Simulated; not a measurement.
# AlH₃O (singlet): inputs that go wrong at distance Al1–O2 = 2.317 Å

2 inputs are run for AlH₃O (singlet) as typed; the log has to tell whether the result can be used and what must change.

Computed with an electronic-structure code, Gaussian basis. Level: the settings change from run to run.

**1. The system**

The geometry derives from a PBE0/def2-TZVP stationary point (not a proven minimum). One bond is set to the value named and the two fragments are kept rigid.

5 atoms, charge 0, spin multiplicity 1.

Atoms are counted from 1 here; the program's logs count them from 0.

Bond lengths: Al1–H3 1.581 Å, Al1–H4 1.581 Å, O2–H5 0.944 Å. Angles: H3–Al1–H4 122.6°.

**2. Input 1**

Input file in.yaml:

```yaml
crystal:
  periodic: [false, false, false]
  atoms:
    - {symbol: Al, position_ang: [0.000000, 0.000000, 0.843948]}
    - {symbol: O, position_ang: [0.000000, 0.000000, -1.473052]}
    - {symbol: H, position_ang: [0.000000, 1.386849, 1.603959]}
    - {symbol: H, position_ang: [0.000000, -1.386849, 1.603959]}
    - {symbol: H, position_ang: [0.000000, 0.000000, -2.417277]}
basis:
  gaussian: {orbitals: cc-pVDZ}
correlation: {method: sc_nevpt2, electrons: valence, active_space: {window: {electrons: 2, orbitals: 2}, states: [{multiplicity: 1, irrep: E1u, weights: [1]}]}}
```

Command:

```console
$ dft run in.yaml --threads 1 --pin off --events-out ev --progress --plain --max-ram 2393MiB
```

Log:

```text
Functional definition: HF
  name "HF"
  cite "Fock, Z. Phys. 61, 126 (1930) doi:10.1007/BF01340294"
  parent pbe
  exchange = exact_x
  correlation = 0
826 factors; integrals over basis functions are off by at most 1.6e-7 eV
mean field evaluation 1: about -8662.0060 eV, gradient 4.1e1 eV
mean field evaluation 2: about -8662.0070 eV, gradient 4.1e1 eV
mean field evaluation 4: about -8665.6851 eV, gradient 2.2e0 eV
mean field evaluation 8: about -8665.7094 eV, gradient 1.0e-1 eV
mean field -8665.70949158 eV, -318.4589499865 hartree, gradient 1.1e-6 eV, S^2 0.000000; 0 other end points of the search recorded, 0 dependent functions left out
reference -8665.70949158 eV, -318.4589499865 hartree; 12, 12 occupied and 35, 35 virtual orbitals, 826 factors
Error: the irrep E1u is not accepted for these orbitals, which take A1, B1, B2, A2, or 1 to 4
```

Run time: 0.33 s. Hardware: 1 thread of Arm Neoverse V2, shared host.

Diagnosis: The run stopped with an error. The symmetry label isn't in the molecule's group. Cure: name an irrep that the log lists.

**3. Input 2**

Input file in.yaml:

```yaml
crystal:
  periodic: [false, false, false]
  atoms:
    - {symbol: Al, position_ang: [0.000000, 0.000000, 0.843948]}
    - {symbol: O, position_ang: [0.000000, 0.000000, -1.473052]}
    - {symbol: H, position_ang: [0.000000, 1.386849, 1.603959]}
    - {symbol: H, position_ang: [0.000000, -1.386849, 1.603959]}
    - {symbol: H, position_ang: [0.000000, 0.000000, -2.417277]}
basis:
  gaussian: {orbitals: def2-SVP}
correlation: {method: sc_nevpt2, electrons: valence, active_space: {window: {electrons: 2, orbitals: 2}, places: [1, 2]}}
```

The command is unchanged.

Log:

```text
Error: invalid value for `correlation.active_space`: name one of window, places and ras
```

It took 0.03 s on 1 thread of Arm Neoverse V2, shared host.

**Diagnosis.** The run was refused. The active space is defined twice. Fix: keep one definition.

**4. How the runs ended**

```csv
input,level,ended,cause,time
1,"NEVPT2(2,2)/cc-pVDZ",stopped by an error,the symmetry label isn't in the molecule's group,0.33 s
2,"NEVPT2(2,2)/def2-SVP",refused,the active space is defined twice,0.03 s
```

1 stopped by an error, 1 refused.
